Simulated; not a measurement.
**The cluster Au₂Cl+: single points with varied inputs**

How do the results and run time of the cluster Au₂Cl+ respond when the settings are drawn wide?

The runs use an electronic-structure code, Gaussian basis; the settings change from run to run.

1 further run of the same task is left out (set aside as unsound or not needed).

### Step 1. The geometry

The geometry comes from an earlier relaxation with PBE-D4 in a triple-zeta def2 set; it is a stationary point. Au takes a core potential in def2 sets; no spin-orbit term is included.

3 atoms, charge 1, spin multiplicity 1.

Atoms are counted from 1 here; the program's logs count them from 0.

Bond lengths: Au1–Cl3 2.317 Å, Au2–Cl3 2.317 Å. Angles: Au1–Cl3–Au2 76.7°.

### Step 2. r2SCANh/def2-SVPD

Options: atoms shaken by 0.15 Å, the search for lower states set to off.

in.yaml reads:

```yaml
crystal:
  periodic: [false, false, false]
  atoms:
    - {symbol: Au, position_ang: [1.163024, -1.114669, -0.048127]}
    - {symbol: Au, position_ang: [0.328477, 1.479486, 0.169231]}
    - {symbol: Cl, position_ang: [-1.417037, -0.215077, -0.024825]}
basis:
  gaussian: {orbitals: def2-SVPD}
total_charge: 1
hamiltonian: {xc: {name: r2SCANh}}
scf: {lower_state_search: off}
output: {forces: true}
```

Started as:

```sh
$ dft run in.yaml --threads 2 --pin off --events-out ev --progress --plain --max-ram 4352MiB
```

What it wrote, shortened:

```text
Functional definition: r2SCANh
  name "r2SCANh"
  cite "Bursch, Neugebauer, Ehlert & Grimme, J. Chem. Phys. 156, 134105 (2022) doi:10.1063/5.0086040"
  cite "Furness, Kaplan, Ning, Perdew & Sun, J. Phys. Chem. Lett. 11, 8208 (2020) doi:10.1021/acs.jpclett.0c02405"
  cite "Furness, Kaplan, Ning, Perdew & Sun, J. Phys. Chem. Lett. 11, 9248 (2020) doi:10.1021/acs.jpclett.0c03077"
  parent r2scan
[...]
899 factors; integrals over basis functions are off by at most 2.3e-4 eV
[...]
mean field -19898.78149845 eV, -731.2667321894 hartree, gradient 6.8e-6 eV, S^2 0.000000; 0 other end points of the search recorded, 0 dependent functions left out
[...]
reference -19898.78151416 eV, -731.2667327670 hartree; 27, 27 occupied and 70, 70 virtual orbitals, 899 factors
Total energy: -19898.78151416 eV, -731.2667327670 hartree
Atom 0 at     1.163024    -1.114669    -0.048127 Å, force    -0.959584     0.224365    -0.001374 eV/Å
Atom 1 at     0.328477     1.479486     0.169231 Å, force    -0.803758    -0.617387    -0.074516 eV/Å
Atom 2 at    -1.417037    -0.215077    -0.024825 Å, force     1.763342     0.393023     0.075890 eV/Å
Dipole moment:     0.448862     0.066763     0.016286 e Å
Checks for a lower state left out: stability, starts, cluster_reference, orbital_swaps, neighbouring_geometries, increment
```

Wall time 3.1 s (2 threads of Arm Neoverse V2, shared host).

Largest force 1.808 eV/Å.

### Step 3. wB97/def2-mTZVPP

Options: multiplicity 3, restricted open-shell orbitals.

in.yaml reads:

```yaml
crystal:
  periodic: [false, false, false]
  atoms:
    - {symbol: Au, position_ang: [0.865536, -1.297482, -0.017784]}
    - {symbol: Au, position_ang: [0.323767, 1.525800, 0.000440]}
    - {symbol: Cl, position_ang: [-1.189303, -0.228308, 0.017343]}
basis:
  gaussian: {orbitals: def2-mTZVPP}
total_charge: 1
magnetization: {spin_polarized: false, initial_magnetization: 2}
hamiltonian: {xc: {name: wB97}}
scf: {omitted_lower_state_checks: [starts]}
output: {forces: true}
```

Same command.

What it wrote, shortened:

```text
Functional definition: wB97
  name "wB97"
  cite "Chai & Head-Gordon, J. Chem. Phys. 128, 084106 (2008) doi:10.1063/1.2834918"
  cite "Becke, J. Chem. Phys. 107, 8554 (1997) doi:10.1063/1.475007"
[...]
  # The coefficients of nought are those of the uniform gas.
[...]
      + integral(e_c_pw_opposite_spin*poly(b97_u_opposite, 1, cos1, cos2, cos3, cos4))
[...]
914 factors; their error is unknown
328 factors; integrals over basis functions are off by at most 3.1e-5 eV
[...]
mean field -19900.26541504 eV, -731.3212651184 hartree, gradient 2.5e-5 eV, S^2 2.000000; 0 other end points of the search recorded, 0 dependent functions left out
[...]
reference -19900.26540786 eV, -731.3212648544 hartree; 28, 26 occupied and 71, 73 virtual orbitals, 914 factors
Total energy: -19900.26540786 eV, -731.3212648544 hartree
Atom 0 at     0.865536    -1.297482    -0.017784 Å, force     0.470033    -0.307048    -0.008255 eV/Å
Atom 1 at     0.323767     1.525800     0.000440 Å, force     1.029581     1.278449    -0.011203 eV/Å
Atom 2 at    -1.189303    -0.228308     0.017343 Å, force    -1.499614    -0.971400     0.019458 eV/Å
Dipole moment:     0.234321    -0.341855    -0.004781 e Å
Checks for a lower state left out: starts
```

It took 29 s on 2 threads of Arm Neoverse V2, shared host.

Largest force 1.787 eV/Å.

### Step 4. LC-wPBE/def2-SVP

Options: charge 0, multiplicity 2, atoms shaken by 0.08 Å, a grid of angular degree 11, a point charge of 0.50 e beside it.

in.yaml reads:

```yaml
crystal:
  periodic: [false, false, false]
  atoms:
    - {symbol: Au, position_ang: [0.893272, -1.313630, -0.024176]}
    - {symbol: Au, position_ang: [0.269656, 1.488654, -0.070319]}
    - {symbol: Cl, position_ang: [-1.131440, -0.225022, -0.016714]}
basis:
  gaussian: {orbitals: def2-SVP, final_grid: {core_spheres: 5, valence_spheres: 4, degree: 11}, point_charges: [{charge: 0.50, position_ang: [5.797, -0.732, -0.998]}]}
magnetization: {spin_polarized: true, initial_magnetization: 1}
hamiltonian: {xc: {name: LC-wPBE}}
output: {forces: true}
```

Same command.

What it wrote, shortened:

```text
Functional definition: LC-wPBE
  name "LC-wPBE"
  cite "Vydrov & Scuseria, J. Chem. Phys. 125, 234109 (2006) doi:10.1063/1.2409292"
  cite "Heyd & Scuseria, J. Chem. Phys. 120, 7274 (2004) doi:10.1063/1.1668634"
  cite "Ernzerhof & Perdew, J. Chem. Phys. 109, 3313 (1998) doi:10.1063/1.476928"
  cite "Perdew, Burke & Ernzerhof, Phys. Rev. Lett. 77, 3865 (1996) doi:10.1103/PhysRevLett.77.3865"
  parent pbe
[...]
835 factors; their error is unknown
220 factors; integrals over basis functions are off by at most 1.2e-4 eV
[...]
mean field -19902.19588530 eV, -731.3922085919 hartree, gradient 4.1e-5 eV, S^2 0.764261; 2 other end points of the search recorded, 0 dependent functions left out
[...]
reference -19902.19588531 eV, -731.3922085921 hartree; 28, 27 occupied and 54, 55 virtual orbitals, 835 factors
Total energy: -19902.19588531 eV, -731.3922085921 hartree
Atom 0 at     0.893272    -1.313630    -0.024176 Å, force     2.229939    -0.962050    -0.035479 eV/Å
Atom 1 at     0.269656     1.488654    -0.070319 Å, force     1.285981     1.426780    -0.038536 eV/Å
Atom 2 at    -1.131440    -0.225022    -0.016714 Å, force    -3.458337    -0.429257     0.060049 eV/Å
Dipole moment:    -0.127583     0.839790     0.013253 e Å
```

It took 3.6 s on 2 threads of Arm Neoverse V2, shared host.

Largest force 3.485 eV/Å, dipole 4.08 D, ⟨S²⟩ 0.764.

### Step 5. The runs in one table

| level | charge | multiplicity | geometry | functions | energy (eV) | time |
| --- | --- | --- | --- | --- | --- | --- |
| r2SCANh/def2-SVPD | 1 | 1 | shaken | 97 | -19898.782 | 3.1 s |
| wB97/def2-mTZVPP | 1 | 3 | relaxed | 99 | -19900.265 | 29 s |
| LC-wPBE/def2-SVP | 0 | 2 | shaken, point charge | 82 | -19902.196 | 3.6 s |

### Step 6. What came out

| quantity | value |
| --- | --- |
| runs | 3 |
| quickest | r2SCANh/def2-SVPD, 3.1 s |
| slowest | wB97/def2-mTZVPP, 29 s |

In words: The runs differ in state or geometry as well as level, so their energies can't be set against each other. wB97/def2-mTZVPP took 9 times as long as r2SCANh/def2-SVPD. The jobs differ in tasks and options as well as level.
